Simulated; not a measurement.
With the unnamed program at the PBEsol level (PAW), CsBr in the CsCl type structure (Pm-3m) relaxes to a = 4.242 Å. Cs has 8 nearest neighbours from 3.67 Å (cubic); Br has 8 nearest neighbours from 3.67 Å (cubic). Its formation energy from the elements is -1.78 eV/atom, with no fitted shifts.

It is gapped at this level: 4.45 eV (direct). The valence maximum lies at Γ and the conduction minimum at Γ. The screened hybrid HSE06 puts the gap at 5.83 eV. Gap from PBEsol with spin–orbit coupling: 4.26 eV. Electrons at the band edge weigh 0.29 mₑ (isotropic).

An equation-of-state fit gives a bulk modulus of 15.8 GPa.

Measured, for comparison: gap (eV) 7.30 [temperature not stated; as given in arXiv:cond-mat/9809176] against 4.45 (4.26 with spin–orbit coupling); HSE06 5.83; ΔH_f (eV/atom) -2.10 [room temperature; 298 K; as given in Amanda Wang, Ryan Kingsbury, Matthew McDermott et al., Scientific Reports (2021), doi:10.1038/s41598-021-94550-5] against -1.78. The calculation is for a static lattice.

Symmetry was held in the PBEsol relaxation. The references are the lowest solids computed at this level, not always the standard phases. Scalar-relativistic: spin–orbit coupling is off unless named, which matters more the heavier the elements.

Potentials: the later of the program's two PAW sets.
